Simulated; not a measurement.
# Li₂O: computed property card

Li$_{2}$O (anti-fluorite, space group No. 225), a = 4.626 Å, b = 4.626 Å, c = 4.626 Å, α = 90.00°, β = 90.00°, γ = 90.00°; the cell used has 3 atoms.

Space group Fm-3m (No. 225), anti-fluorite; conventional cell a = b = c = 4.626 Å, α = β = γ = 90.00°.

Method: PBE in a plane-wave PAW code. Structure relaxed to zero pressure with the same functional. Other levels are named where they apply.

Cell and energy:

```yaml
volume_per_atom: 8.25 Å³
density: 2.00 g/cm³
Formation energy from the elements (no fitted shifts): -1.83 eV/atom
```

Electronic structure:

```yaml
band_gap: 4.98 eV (indirect)
valence_band_maximum: at Γ
conduction_band_minimum: at X (3 equivalent valleys)
smallest_direct_gap_on_the_standard_path: 5.24 eV
electron_effective_mass: 0.44, 0.44, 0.85 mₑ (principal values)
Hole effective mass, band 1 of 3 at the edge: 1.8 along [100], 14 along [110], 4.3 along [111] (mₑ)
Hole effective mass, band 2 of 3 at the edge: 1.8 along [100], 1.8 along [110], 4.3 along [111] (mₑ)
Hole effective mass, band 3 of 3 at the edge: 0.92 along [100], 0.63 along [110], 0.58 along [111] (mₑ)
HSE06 gap on the PBE cell: 6.57 eV
```

Mechanics:

```yaml
Bulk modulus (Birch–Murnaghan fit): 79.4 GPa
Pressure derivative B′: 3.8
Elastic constants (relaxed ions, GPa): C11 = 203, C12 = 17.8, C44 = 55.1
mechanical_stability: stable (all eigenvalues of C positive)
hill_bulk_and_shear_moduli: 79.4 and 67.9 GPa
Young's modulus: 158 GPa
Poisson's ratio: 0.17
debye_temperature_from_the_elastic_constants: 943 K
```

Dielectric response:

```yaml
Electronic dielectric constant ε∞ (DFPT): 2.92
Static dielectric constant ε0 (ions relaxed, cell fixed): 7.84
Born charges (a third of the trace): O -1.81, Li +0.91 e
```

Phonons:

```yaml
Highest zone-centre frequency (without LO–TO term): 519 cm⁻¹
zone_centre_stability: no imaginary mode at Γ
dynamical_stability_on_the_path: stable (no imaginary branch)
zero_point_energy: 78.0 meV/atom
Vibrational entropy at 300 K: 13.1 J/(K·mol of atoms)
```

Charges:

```yaml
bader_charges: O -1.71, Li +0.86 e
```

Measured values beside these (the calculation is for a static lattice, so differences also hold thermal and zero-point effects unless the basis says static lattice):

| quantity | measured | PBE | basis and source |
|---|---|---|---|
| gap (eV) | 8.00 | 4.98; HSE06 6.57 | temperature not stated; as given in arXiv:1807.05623 |
| a (Å) | 4.573 | 4.626 | 0 K or low temperature; a(T) extrapolated to 0 K; zero-point expansion not removed; as given in Alok Shukla, Michael Dolg, Peter Fulde et al., The Journal of Chemical Physics (1998), arXiv:cond-mat/9803380 |
| B₀ (GPa) | 89.0 | 79.4 | 0 K or low temperature; extrapolated to 0 K; zero-point effect not removed; as given in Alok Shukla, Michael Dolg, Peter Fulde et al., The Journal of Chemical Physics (1998), arXiv:cond-mat/9803380 |
| ε∞ | 2.68 | 2.92 | temperature not stated; as given in Priya Sony, Alok Shukla, Physical Review B (2008), arXiv:0801.3308 |

Symmetry was held in the PBE relaxation. The references are the lowest solids computed at this level, not always the standard phases (solids in place of the gases).

Potentials: the later of the program's two PAW sets.
